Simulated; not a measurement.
With DFT-HSE06 with PAW potentials, AlN in the zinc blende structure (F-43m) relaxes to a = 4.366 Å. N has 4 nearest neighbours from 1.89 Å (tetrahedral); Al has 4 nearest neighbours from 1.89 Å (tetrahedral).

It is gapped at this level: 4.56 eV (indirect). The valence maximum lies at Γ and the conduction minimum at X (3 equivalent valleys).

An equation-of-state fit gives a bulk modulus of 2120 kbar. Bader charges are N -2.46, Al +2.46 e.

Measured, for comparison: gap (eV) 5.34 [temperature not stated; as given in Daiki Deguchi, Kazunori Sato, Hiori Kino et al., Japanese Journal of Applied Physics (2016), arXiv:1512.06930] against 4.56. The calculation is for a static lattice.

Symmetry was held in the HSE06 relaxation. The hybrid was solved on a coarse mesh, the path and, where they were found, the r²SCAN edge points; its band edges are the extreme levels among these.

Potentials: the later of the program's two PAW sets.
